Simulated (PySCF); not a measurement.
C2H5O2 (SMILES CC(=O)[OH2+]), charge +1, singlet, at the geometry of the source list; PBE/STO-3G (PySCF).

PySCF was given this input:
```python
from pyscf import gto, scf, dft

mol = gto.M(
    atom='''
C    -0.07943100    0.61048000   -0.06917100
O     0.08695300    1.81600400   -0.06917100
O    -1.31588000    0.04088400   -0.06917100
H    -1.94707700    0.78950200   -0.06917100
C     0.99434500   -0.43682800   -0.06917100
H     1.96875800    0.04778500   -0.06917100
H     0.88923000   -1.07243300    0.81257600
H     0.88923000   -1.07243300   -0.95091800
H    -1.48613000   -0.72296300    0.55336600
''',
    basis='sto-3g',
    charge=1,
    verbose=4,
)

mf = dft.RKS(mol)
mf.xc = 'pbe'
mf = mf.newton()
mf.kernel()
```

Output, abridged:

```
PySCF version 2.14.0

[INPUT] verbose = 4
[INPUT] num. atoms = 9
[INPUT] num. electrons = 32
[INPUT] charge = 1
[INPUT] spin (= nelec alpha-beta = 2S) = 0
[INPUT] symmetry False subgroup None
[INPUT] Mole.unit = angstrom
[INPUT] Symbol           X                Y                Z      unit          X                Y                Z       unit  Magmom
[INPUT]  1 C     -0.079431000000   0.610480000000  -0.069171000000 AA   -0.150102835800   1.153640004524  -0.130714245762 Bohr   0.0
[INPUT]  2 O      0.086953000000   1.816004000000  -0.069171000000 AA    0.164317355709   3.431750201115  -0.130714245762 Bohr   0.0
[INPUT]  3 O     -1.315880000000   0.040884000000  -0.069171000000 AA   -2.486652812793   0.077259562877  -0.130714245762 Bohr   0.0
[INPUT]  4 H     -1.947077000000   0.789502000000  -0.069171000000 AA   -3.679442273440   1.491942554796  -0.130714245762 Bohr   0.0
[INPUT]  5 C      0.994345000000  -0.436828000000  -0.069171000000 AA    1.879039723331  -0.825485283542  -0.130714245762 Bohr   0.0
[INPUT]  6 H      1.968758000000   0.047785000000  -0.069171000000 AA    3.720413425546   0.090300562862  -0.130714245762 Bohr   0.0
[INPUT]  7 H      0.889230000000  -1.072433000000   0.812576000000 AA    1.680401161747  -2.026604656946   1.535546095395 Bohr   0.0
[INPUT]  8 H      0.889230000000  -1.072433000000  -0.950918000000 AA    1.680401161747  -2.026604656946  -1.796974586919 Bohr   0.0
[INPUT]  9 H     -1.486130000000  -0.722963000000   0.553366000000 AA   -2.808378685500  -1.366202068194   1.045710186646 Bohr   0.0

nuclear repulsion = 129.972261598038
number of shells = 17
number of NR pGTOs = 75
number of NR cGTOs = 25
basis = sto-3g
ecp = {}

******** <class 'pyscf.soscf.newton_ah.SecondOrderRKS'> ********
method = SecondOrderRKS
initial guess = minao
damping factor = 0
level_shift factor = 0
DIIS = <class 'pyscf.scf.diis.CDIIS'>
diis_start_cycle = 1
diis_space = 8
diis_damp = 0
SCF conv_tol = 1e-09
SCF conv_tol_grad = None
SCF max_cycles = 50
direct_scf = True
direct_scf_tol = 1e-13
XC library pyscf.dft.libxc version 7.1.2
    S. Lehtola, C. Steigemann, M. J. T. Oliveira, and M. A. L. Marques,  SoftwareX 7, 1–5 (2018)
XC functionals = pbe
    J. P. Perdew, K. Burke, and M. Ernzerhof,  Phys. Rev. Lett. 77, 3865 (1996)
    J. P. Perdew, K. Burke, and M. Ernzerhof,  Phys. Rev. Lett. 78, 1396 (1997)
    J. P. Perdew, K. Burke, and M. Ernzerhof,  Phys. Rev. Lett. 77, 3865 (1996)
    J. P. Perdew, K. Burke, and M. Ernzerhof,  Phys. Rev. Lett. 78, 1396 (1997)
radial grids:
    Treutler-Ahlrichs [JCP 102, 346 (1995); DOI:10.1063/1.469408] (M4) radial grids

becke partition: Becke, JCP 88, 2547 (1988); DOI:10.1063/1.454033
pruning grids: <function nwchem_prune>
grids dens level: 3
symmetrized grids: False
atomic radii adjust function: <function treutler_atomic_radii_adjust>
small_rho_cutoff = 0
******** <class 'pyscf.dft.rks.RKS'> Newton solver flags ********
SCF tol = 1e-09
conv_tol_grad = None
max. SCF cycles = 50
direct_scf = True
direct_scf_tol = 1e-13
max_cycle_inner = 12
max_stepsize = 0.05
ah_start_tol = 1e+09
ah_level_shift = 0
ah_conv_tol = 1e-12
ah_lindep = 1e-14
ah_start_cycle = 1
ah_max_cycle = 40
ah_grad_trust_region = 2.5
kf_interval = 4
kf_trust_region = 5
canonicalization = True
Set conv_tol_grad to 3.16228e-05
Initial guess from minao.
tot grids = 105440
  HOMO = -0.306540136488515  LUMO = -0.0315209036190284  gap/eV = 7.48365
Initial guess E= -225.875510301988  |g|= 0.803996
macro= 0  E= -226.071670232233  delta_E= -0.19616  |g|= 0.289287  3 KF 17 JK
macro= 1  E= -226.091525851175  delta_E= -0.0198556  |g|= 0.0136055  3 KF 10 JK
macro= 2  E= -226.091536649892  delta_E= -1.07987e-05  |g|= 0.000464877  2 KF 8 JK
macro= 3  E= -226.091536649892  delta_E= -2.27374e-13  |g|= 6.96492e-06  1 KF 2 JK
Canonicalize SCF orbitals
macro X = 4  E=-226.091536649892  |g|= 6.96492e-06  total 10 KF 42 JK
converged SCF energy = -226.091536649892
```
